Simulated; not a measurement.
# C4H8O2: relaxing the structure

What shape does C4H8O2 take? The plan is to relax it.

Program: an electronic-structure code, Gaussian basis. Level of theory: RKS PBE0-D4/def2-TZVP. These are calculated values, not measurements.

The runs, in order: relaxation at PBE0-D4/def2-TZVP.

1 further run of the same task is left out (set aside as unsound or not needed).

## 1. Starting geometry

14 atoms, charge 0, spin multiplicity 1.

Atoms are counted from 1 here; the program's logs count them from 0.

Bond lengths: C1–C2 1.538 Å, C1–C6 1.539 Å, C1–H7 1.090 Å, C1–H8 1.090 Å, C2–O3 1.414 Å, C2–H9 1.099 Å, C2–H10 1.090 Å, O3–C4 1.399 Å, C4–O5 1.399 Å, C4–H11 1.103 Å, C4–H12 1.103 Å, O5–C6 1.415 Å, C6–H13 1.099 Å, C6–H14 1.090 Å. Angles: C2–C1–C6 107.0°, C2–C1–H7 110.9°, C2–C1–H8 109.6°, C6–C1–H7 109.6°, C6–C1–H8 110.9°, H7–C1–H8 108.9°, C1–C2–O3 110.0°, C1–C2–H9 110.1°, C1–C2–H10 111.9°, O3–C2–H9 109.5°, O3–C2–H10 106.0°, H9–C2–H10 109.2°, C2–O3–C4 111.4°, O3–C4–O5 113.7°, O3–C4–H11 105.6°, O3–C4–H12 111.2°, O5–C4–H11 111.2°, O5–C4–H12 105.6° and more.

Coordinates:

```
C    -0.46202    1.06448   -0.54289
C    -0.32576   -0.31628   -1.20708
O     0.78509   -1.00546   -0.66813
C     0.58117   -1.33005    0.67697
O    -0.18101   -0.38721    1.37424
C     0.05781    0.92354    0.89843
H     0.12923    1.81034   -1.07332
H    -1.50715    1.37237   -0.55057
H    -1.23833   -0.90616   -1.04201
H    -0.13965   -0.23604   -2.27815
H     1.58902   -1.43093    1.11418
H     0.03792   -2.28474    0.77915
H     1.13540    1.13448    0.93373
H    -0.46171    1.59165    1.58546
```

The start is a GFN2-xTB geometry.

## 2. Geometry optimisation, PBE0-D4/def2-TZVP

in.yaml reads:

```yaml
crystal:
  periodic: [false, false, false]
  atoms:
    - {symbol: C, position_ang: [-0.462020, 1.064480, -0.542890]}
    - {symbol: C, position_ang: [-0.325760, -0.316280, -1.207080]}
    - {symbol: O, position_ang: [0.785090, -1.005460, -0.668130]}
    - {symbol: C, position_ang: [0.581170, -1.330050, 0.676970]}
    - {symbol: O, position_ang: [-0.181010, -0.387210, 1.374240]}
    - {symbol: C, position_ang: [0.057810, 0.923540, 0.898430]}
    - {symbol: H, position_ang: [0.129230, 1.810340, -1.073320]}
    - {symbol: H, position_ang: [-1.507150, 1.372370, -0.550570]}
    - {symbol: H, position_ang: [-1.238330, -0.906160, -1.042010]}
    - {symbol: H, position_ang: [-0.139650, -0.236040, -2.278150]}
    - {symbol: H, position_ang: [1.589020, -1.430930, 1.114180]}
    - {symbol: H, position_ang: [0.037920, -2.284740, 0.779150]}
    - {symbol: H, position_ang: [1.135400, 1.134480, 0.933730]}
    - {symbol: H, position_ang: [-0.461710, 1.591650, 1.585460]}
basis:
  gaussian: {orbitals: def2-TZVP}
hamiltonian: {xc: pbe0, dispersion: d4}
relax: {f_tol: 0.005, max_steps: 150}
```

The run is started by

```bash
dft run in.yaml --threads 2 --pin off --events-out ev --progress --plain --max-ram 32768MiB --backend cuda --devices 0, --max-vram 18GiB
```

Before running them: what should the planned runs give, taken together? Wanted: point group; shift from the start; total energy; dispersion term; dipole moment.

**Answer**, as computed:

```
                  quantity          value
               point group             C2
                     steps              5
shift from the start (rms)        0.014 Å
              total energy  -8365.8624 eV
           dispersion term       -237 meV
             dipole moment         1.14 D
```

In words: The atoms moved 0.014 Å (rms) from the start; the bond that changed most is C1–C6, from 1.539 to 1.528 Å. No vibrations were run, so it is not proven to be a minimum. The largest Mulliken charge, -0.30 e, sits on O3.

**Sources of the measured values.**

From NIST CCCBDB Release 22 (SRD 101), experimental dipoles, for the gas of C4H8O2: dipole moment 2.06 D.

Of two timed runs behind this (inputs of 14 atoms), the shorter needed 4.1 s of wall time and the longer 15 s, on one NVIDIA H100 GPU, with 2 threads of AMD EPYC 7R13. For example: PBE0-D4/def2-TZVP relaxation, 15 s. The hosts and some GPUs were shared with other jobs. The program was a development build.
